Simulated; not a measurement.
In LDA (plane waves, PAW), AlN in the zinc blende structure (F-43m) relaxes to a = 4.342 Å. Al has 4 nearest neighbours from 1.88 Å (tetrahedral); N has 4 nearest neighbours from 1.88 Å (tetrahedral). Against the elements it lies at -1.65 eV/atom, with no fitted shifts.

The Kohn–Sham gap is 3.25 eV (indirect). The valence maximum lies at Γ and the conduction minimum at X (3 equivalent valleys). Electrons at the band edge weigh 0.32, 0.32, 0.52 mₑ (principal values).

An equation-of-state fit gives a bulk modulus of 2100 kbar. The relaxed-ion elastic constants in GPa are C11 = 299, C12 = 165, C44 = 187. The elastic constants imply a Debye temperature near 930 K. Perturbation theory gives ε∞ = 4.54. Letting the ions move raises it to ε0 = 8.37. Born charges are Al +2.55, N -2.55 e. The phonon dispersion is stable (no imaginary branch). Without the LO–TO term the highest mode at Γ lies at 664 cm⁻¹.

Measured, for comparison: gap (eV) 5.34 [temperature not stated; as given in Daiki Deguchi, Kazunori Sato, Hiori Kino et al., Japanese Journal of Applied Physics (2016), arXiv:1512.06930] against 3.25. The calculation is for a static lattice.

The cell was relaxed with LDA under the symmetry of its start. The references are the lowest solids computed at this level, not always the standard phases (solids in place of the gases).

Potentials: the later of the program's two PAW sets.
